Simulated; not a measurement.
Species: C2H3N, charge 0, singlet. C2H3N (acetonitrile, SMILES N#CC).
B3LYP-D3(BJ)/def2-TZVP minimum from the program:
```xyz
6

C     -0.0055     0.0046    -1.1739
C      0.0013    -0.0011     0.2805
N      0.0067    -0.0056     1.4298
H     -0.0055     1.0296    -1.5454
H      0.8782    -0.5072    -1.5556
H     -0.8946    -0.5041    -1.5473
```
Charge 0, spin multiplicity 1.

Wanted: enthalpy of formation at 298 K (by atomisation, with harmonic B3LYP-D3(BJ) thermal terms and the atoms' measured values of the G2/97 table; no spin-orbit terms), in kcal/mol. Radicals and triplets start from unrestricted determinants; spin-orbit coupling is neglected. Cores are frozen in correlated methods. Rows without X2C or -DK are non-relativistic. AFQMC/CISD: phaseless, guided by CISD from CCSD amplitudes; bars are statistical, one sigma. Outlying blocks are dropped, and bars are widened where a walk drifts. Over all cases where full CI ran beside it in this data, AFQMC minus full CI had a median of +0.1 mEh and passed +0.4 mEh in a tenth of the cases. CBS(X,Y): correlation extrapolated as X^-3, Hartree-Fock from the larger set (Q,5: extrapolated as (X+1)exp(-9√X)). A bracket is a step between two methods taken in the basis named. The functionals are non-relativistic, so their misses hold any scalar relativity. 'core' is core correlation in cc-pwCVTZ, 'X2C' scalar relativity in cc-pVTZ-DK, both at CCSD(T). Where a partner has so few electrons that a lower coupled-cluster level is exact, that level stands in.

Measured: 18.0 kcal/mol, 75.3 kJ/mol (G2/97 table in ASE (Curtiss et al.)); atomic spin-orbit terms, which the calculations lack, would raise the computed values.

Task: Rank these levels by their absolute error against that value, smallest first: CCSDT(Q)/cc-pVDZ; HF/CBS(cc-pVQZ,cc-pV5Z); CCSD(T)/CBS(cc-pVQZ,cc-pV5Z) + [CCSDT(Q) - CCSD(T)]/cc-pVDZ + core + X2C; MP2/cc-pVQZ; CCSD/cc-pVQZ.

Result: CCSD(T)/CBS(cc-pVQZ,cc-pV5Z) + [CCSDT(Q) - CCSD(T)]/cc-pVDZ + core + X2C (17.4 kcal/mol, error -0.6), MP2/cc-pVQZ (11.7 kcal/mol, error -6.3), CCSD/cc-pVQZ (38.9 kcal/mol, error 20.9), CCSDT(Q)/cc-pVDZ (68.0 kcal/mol, error 50.0), HF/CBS(cc-pVQZ,cc-pV5Z) (199.2 kcal/mol, error 181.2)
